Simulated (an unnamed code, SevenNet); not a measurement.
**Rock-salt SnTe (cubic form, which distorts at low temperature), enthalpy of formation**

Reference value: -0.315 ± 0.004 eV/atom (measured, 298 K, copied from a table, unchecked, not corrected to a static lattice; as tabulated in Wang et al. (2021), doi:10.1038/s41598-021-94550-5).

| level (code) | value (eV/atom) | difference (eV/atom) |
|---|---|---|
| SevenNet-0 | -0.329 | -0.014 |
| LDA (unnamed code) | -0.272 | +0.043 |
| PBE (unnamed code) | -0.308 | +0.007 |
| PBEsol (unnamed code) | -0.277 | +0.038 |
| PBE-D3(BJ) (unnamed code) | -0.289 | +0.026 |
| rVV10 (unnamed code) | -0.326 | -0.011 |
| r²SCAN (unnamed code) | -0.325 | -0.010 |
| r²SCAN+rVV10 (unnamed code) | -0.318 | -0.003 |
| HSE06 (unnamed code) | -0.328 | -0.013 |
| PBE0 (unnamed code) | -0.331 | -0.016 |
| r²SCAN0 (unnamed code) | -0.332 | -0.017 |
| r²SCANh (unnamed code) | -0.328 | -0.013 |

Any of these levels can be the nearest once the reference is moved by up to 0.100 eV/atom (a margin picked here for doubts on the reference and the settings, and for temperature and zero-point motion) and values within 0.010 eV/atom count as equal.

The measured value isn't corrected to a static lattice, so vibrations enter the comparison.  Density-functional levels without +SOC have no spin–orbit coupling, which shifts binding energies of heavy elements. LDA, PBE, PBEsol, PBE-D3(BJ), rVV10, r²SCAN, r²SCAN+rVV10, HSE06, PBE0, r²SCAN0, r²SCANh: symmetry holds this phase in the static calculation, where it need not be a minimum. PBE-D3(BJ): a distance lies near a switch of the dispersion term, which can move the cell. HSE06: exact exchange on metals is sensitive to the k mesh and can open a false gap. HSE06: the run warned that the count of filled bands differs between k points. Each level is taken at its own relaxed cell. Cutoffs differ between the levels. The unnamed code's density-functional and Hartree–Fock values are scalar-relativistic unless marked +SOC, with PAW data made under PBE.

Machine-learned potentials (SevenNet-0) are trained on DFT data: a solid inside that data is no test of them.

Differences are worked out from the printed values.

The unnamed code is a quantum-chemistry and plane-wave program.
